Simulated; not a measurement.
# BH (singlet): one geometry, many settings at distance B1–H2 = 1.359 Å

What do other methods and options give for BH (singlet) at this geometry, and how long do they take?

Program: an electronic-structure code, Gaussian basis. Level of theory: the settings change from run to run. These are calculated values, not measurements.

14 further runs of the same task are left out: 9 that didn't finish, 5 set aside as unsound or not needed.

## 1. The geometry

The geometry derives from a PBE0/def2-TZVP stationary point (not a proven minimum). One bond is set to the value named and the two fragments are kept rigid.

2 atoms, charge 0, spin multiplicity 1.

Atoms are counted from 1 here; the program's logs count them from 0.

Bond lengths: B1–H2 1.359 Å.

## 2. HF/6-31G*

Input file in.yaml:

```yaml
crystal:
  periodic: [false, false, false]
  atoms:
    - {symbol: B, position_ang: [0.000000, 0.000000, 0.000000]}
    - {symbol: H, position_ang: [0.000000, 0.000000, 1.359000]}
basis:
  gaussian: {orbitals: "6-31G*"}
magnetization: {spin_polarized: true, initial_magnetization: 0}
hamiltonian: {xc: hf}
output: {forces: true, orbitals: {seedname: orbitals}}
```

Command:

```sh
dft run in.yaml --threads 1 --pin off --events-out ev --progress --plain --max-ram 2393MiB
```

Log:

```text
Functional definition: HF
  name "HF"
  cite "Fock, Z. Phys. 61, 126 (1930) doi:10.1007/BF01340294"
  parent pbe
  exchange = exact_x
  correlation = 0
171 factors; integrals over basis functions are off by at most 1.1e-3 eV
mean field evaluation 1: about -682.9817 eV, gradient 5.4e0 eV
mean field evaluation 2: about -682.9811 eV, gradient 5.4e0 eV
mean field evaluation 4: about -683.3465 eV, gradient 4.1e-1 eV
mean field evaluation 8: about -683.3489 eV, gradient 2.0e-4 eV
mean field evaluation 16: about -683.5029 eV, gradient 1.9e-1 eV
mean field -683.50380913 eV, -25.1183016901 hartree, gradient 4.7e-5 eV, S^2 0.439625; 3 other end points of the search recorded, 0 dependent functions left out
the calculation of the forces begins
reference -683.50380913 eV, -25.1183016901 hartree; 3, 3 occupied and 14, 14 virtual orbitals, 171 factors
Total energy: -683.50380913 eV, -25.1183016901 hartree
Atom 0 at     0.000000     0.000000     0.000000 Å, force     0.000001    -0.000000     2.293368 eV/Å
Atom 1 at     0.000000     0.000000     1.359000 Å, force    -0.000001    -0.000000    -2.293368 eV/Å
Dipole moment:    -0.000000    -0.000000     0.137229 e Å
```

Wall time 0.09 s (1 thread of Arm Neoverse V2, shared host).

From the report: ⟨S²⟩ of the determinant 0.440 (pure singlet: 0.00).

## 3. MRCISD+Q(4,3)/6-31G

Input file in.yaml:

```yaml
crystal:
  periodic: [false, false, false]
  atoms:
    - {symbol: B, position_ang: [0.000000, 0.000000, 0.000000]}
    - {symbol: H, position_ang: [0.000000, 0.000000, 1.359000]}
basis:
  gaussian: {orbitals: 6-31G}
correlation: {method: fic_mrcisd_q, electrons: all, active_space: {window: {electrons: 4, orbitals: 3}}}
accuracy: high
scf: {lower_state_search: off}
```

Same command.

Log, shortened:

```text
Functional definition: HF
  name "HF"
  cite "Fock, Z. Phys. 61, 126 (1930) doi:10.1007/BF01340294"
  parent pbe
[...]
240 factors; integrals over basis functions are off by at most 2.5e-9 eV
[...]
mean field -683.12114177 eV, -25.1042389241 hartree, gradient 2.7e-8 eV, S^2 0.000000; 0 other end points of the search recorded, 0 dependent functions left out
reference -683.12114177 eV, -25.1042389241 hartree; 3, 3 occupied and 8, 8 virtual orbitals, 240 factors
state -683.61882352 eV, -25.1225283910 hartree
contracted CI cycle   1: correlation 0.00000000 eV, 0.0000000000 hartree, residual 7.32e0 eV
contracted CI cycle   2: correlation -1.14200787 eV, -0.0419680152 hartree, residual 2.62e0 eV
contracted CI cycle   3: correlation -1.24404314 eV, -0.0457177420 hartree, residual 1.44e0 eV
contracted CI cycle   4: correlation -1.26386973 eV, -0.0464463560 hartree, residual 5.09e-1 eV
[...]
contracted CI cycle   8: correlation -1.26819870 eV, -0.0466054426 hartree, residual 1.19e-2 eV
contracted CI cycle   9: correlation -1.26819996 eV, -0.0466054891 hartree, residual 3.70e-3 eV
contracted CI cycle  10: correlation -1.26820006 eV, -0.0466054926 hartree, residual 9.72e-4 eV
contracted CI cycle  11: correlation -1.26820007 eV, -0.0466054929 hartree, residual 2.82e-4 eV
contracted CI cycle  12: correlation -1.26820007 eV, -0.0466054929 hartree, residual 8.51e-5 eV
contracted CI cycle  13: correlation -1.26820007 eV, -0.0466054929 hartree, residual 2.09e-5 eV
contracted CI cycle  14: correlation -1.26820007 eV, -0.0466054929 hartree, residual 5.28e-6 eV
contracted CI cycle  15: correlation -1.26820007 eV, -0.0466054929 hartree, residual 1.40e-6 eV
state -683.61882352 eV, -25.1225283910 hartree; corrected -684.95191572 eV, -25.1715186256 hartree
Total energy: -684.95191572 eV, -25.1715186256 hartree
Checks for a lower state left out: stability, starts, cluster_reference, orbital_swaps, neighbouring_geometries, increment
```

It took 0.24 s on 1 thread of Arm Neoverse V2, shared host.

From the report: 5 determinants; active occupations 2.00, 1.92, 0.08.

## 4. BCCD on UHF/cc-pVTZ-DK

Input file in.yaml:

```yaml
crystal:
  periodic: [false, false, false]
  atoms:
    - {symbol: B, position_ang: [0.000000, 0.000000, 0.000000]}
    - {symbol: H, position_ang: [0.000000, 0.000000, 1.359000]}
basis:
  gaussian: {orbitals: cc-pVTZ-DK}
magnetization: {spin_polarized: true, initial_magnetization: 0}
correlation: {method: bccd, electrons: valence}
scf: {lower_state_search: off}
```

Launched as before.

Log, shortened:

```text
Functional definition: HF
  name "HF"
  cite "Fock, Z. Phys. 61, 126 (1930) doi:10.1007/BF01340294"
  parent pbe
[...]
253 factors; integrals over basis functions are off by at most 8.4e-4 eV
[...]
mean field -683.84618457 eV, -25.1308837552 hartree, gradient 9.3e-7 eV, S^2 0.000000; 0 other end points of the search recorded, 0 dependent functions left out
1 core orbitals not correlated: weight in the atoms' cores, before any rotation towards them, 1.000 or more for the frozen orbitals, at most 0.000 for the correlated occupied ones
reference -683.84618457 eV, -25.1308837552 hartree; 2, 2 occupied and 41, 41 virtual orbitals, 253 factors
second order -2.01616451 eV of doubles, -0.00000000 eV of singles
cycle   1  -2.43413315 eV  change   -4.2e-1 eV  update   6.5e-2
[...]
cycle  11  -2.71994192 eV  change    3.7e-7 eV  update   4.2e-7
Total energy: -686.56612649 eV, -25.2308397773 hartree
Relativity: scalar
Checks for a lower state left out: stability, starts, cluster_reference, orbital_swaps, neighbouring_geometries, increment
```

Run time: 0.48 s. Hardware: 1 thread of Arm Neoverse V2, shared host.

From the report: ⟨S²⟩ of the determinant 0.000 (pure singlet: 0.00); correlation -2.7199 eV; largest double amplitude 0.10.

## 5. CCSDTQ on UHF/6-31G

Input file in.yaml:

```yaml
crystal:
  periodic: [false, false, false]
  atoms:
    - {symbol: B, position_ang: [0.000000, 0.000000, 0.000000]}
    - {symbol: H, position_ang: [0.000000, 0.000000, 1.359000]}
basis:
  gaussian: {orbitals: 6-31G}
magnetization: {spin_polarized: true, initial_magnetization: 0}
hamiltonian: {pseudopotentials: {relativity: scalar}}
correlation: {method: ccsdtq, electrons: all}
output: {forces: true}
```

Launched as before.

Log, shortened:

```text
Functional definition: HF
  name "HF"
  cite "Fock, Z. Phys. 61, 126 (1930) doi:10.1007/BF01340294"
  parent pbe
[...]
236 factors; integrals over basis functions are off by at most 1.4e-7 eV
[...]
mean field -683.44383621 eV, -25.1160977260 hartree, gradient 7.6e-6 eV, S^2 0.425694; 5 other end points of the search recorded, 0 dependent functions left out
determinant -683.44383621 eV, -25.1160977260 hartree, with singles and doubles -685.04710715 eV, -25.1750168462 hartree
determinant -681.76878775 eV, -25.0545408304 hartree, with singles and doubles -683.45953728 eV, -25.1166747294 hartree
determinant -683.30042855 eV, -25.1108275916 hartree, with singles and doubles -685.08517608 eV, -25.1764158534 hartree
determinant -683.44383621 eV, -25.1160977260 hartree, with singles and doubles -685.08438715 eV, -25.1763868610 hartree
determinant -683.30042855 eV, -25.1108275916 hartree, with singles and doubles -685.08561723 eV, -25.1764320655 hartree
reference -683.30042855 eV, -25.1108275916 hartree; 3, 3 occupied and 8, 8 virtual orbitals, 236 factors
second order -1.10694921 eV of doubles, -0.00000000 eV of singles
cycle   1  -1.47424940 eV  change   -3.7e-1 eV  update   7.0e-2
[...]
cycle  11  -1.81423300 eV  change   -5.7e-8 eV  update   3.7e-7
[...]
Total energy: -685.11466156 eV, -25.1774994248 hartree
Relativity: scalar
Atom 0 at     0.000000     0.000000     0.000000 Å, force     0.000000     0.000000     1.146025 eV/Å
Atom 1 at     0.000000     0.000000     1.359000 Å, force    -0.000000    -0.000000    -1.146025 eV/Å
Dipole moment:     0.000000    -0.000000     0.131707 e Å
```

Run time: 37 s. Hardware: 1 thread of Arm Neoverse V2, shared host; peak memory 0.3 GiB.

From the report: ⟨S²⟩ of the determinant 0.000 (pure singlet: 0.00); correlation -1.8142 eV; T1 0.012; largest double amplitude 0.12.

## 6. CCSDT(Q)/B on RHF/x2c-TZVPPall

Input file in.yaml:

```yaml
crystal:
  periodic: [false, false, false]
  atoms:
    - {symbol: B, position_ang: [0.000000, 0.000000, 0.000000]}
    - {symbol: H, position_ang: [0.000000, 0.000000, 1.359000]}
basis:
  gaussian: {orbitals: x2c-TZVPPall}
magnetization: {spin_polarized: false}
correlation: {method: ccsdt_q_b, electrons: all}
output: {forces: true}
```

The command is unchanged.

Log, shortened:

```text
Functional definition: HF
  name "HF"
  cite "Fock, Z. Phys. 61, 126 (1930) doi:10.1007/BF01340294"
  parent pbe
[...]
491 factors; integrals over basis functions are off by at most 2.6e-7 eV
[...]
mean field -683.85591384 eV, -25.1312412995 hartree, gradient 2.4e-6 eV, S^2 0.000000; 0 other end points of the search recorded, 0 dependent functions left out; unrestricted orbitals would lower it
reference -683.85591384 eV, -25.1312412995 hartree; 3, 3 occupied and 42, 42 virtual orbitals, 491 factors
second order -2.41923719 eV of doubles, -0.00000000 eV of singles
cycle   1  -2.86392638 eV  change   -4.4e-1 eV  update   6.7e-2
[...]
cycle  12  -3.23028808 eV  change   -1.2e-7 eV  update   4.9e-7
perturbative correction -0.00203154 eV, -0.0000746578 hartree
[...]
Total energy: -687.08823347 eV, -25.2500268548 hartree
Relativity: scalar
Atom 0 at     0.000000     0.000000     0.000000 Å, force     0.000000     0.000000     1.783135 eV/Å
Atom 1 at     0.000000     0.000000     1.359000 Å, force    -0.000000    -0.000000    -1.783135 eV/Å
Dipole moment:     0.000000    -0.000000     0.210779 e Å
```

Wall time 32 s (1 thread of Arm Neoverse V2, shared host); peak memory 0.77 GiB.

From the report: correlation -3.2323 eV; T1 0.012; largest double amplitude 0.10.

## 7. The runs in one table

```
                               level  correlated  functions  energy (eV)    time
                           HF/6-31G*                     17    -683.5038  0.09 s
                 MRCISD+Q(4,3)/6-31G         all         11    -684.9519  0.24 s
              BCCD on UHF/cc-pVTZ-DK     valence         44    -686.5661  0.48 s
CCSDTQ on UHF/6-31G (relativity set)         all         11    -685.1147    37 s
      CCSDT(Q)/B on RHF/x2c-TZVPPall         all         45    -687.0882    32 s
```

## 8. Outcome

```
quantity                                       value
    runs                                           5
quickest                           HF/6-31G*, 0.09 s
 slowest  CCSDTQ on UHF/6-31G (relativity set), 37 s
```

**Reading.** Total energies in different bases, with other cores or another treatment of relativity can't be set against each other. CCSDTQ on UHF/6-31G (relativity set) took 406 times as long as HF/6-31G*; the jobs differ in more than the method.
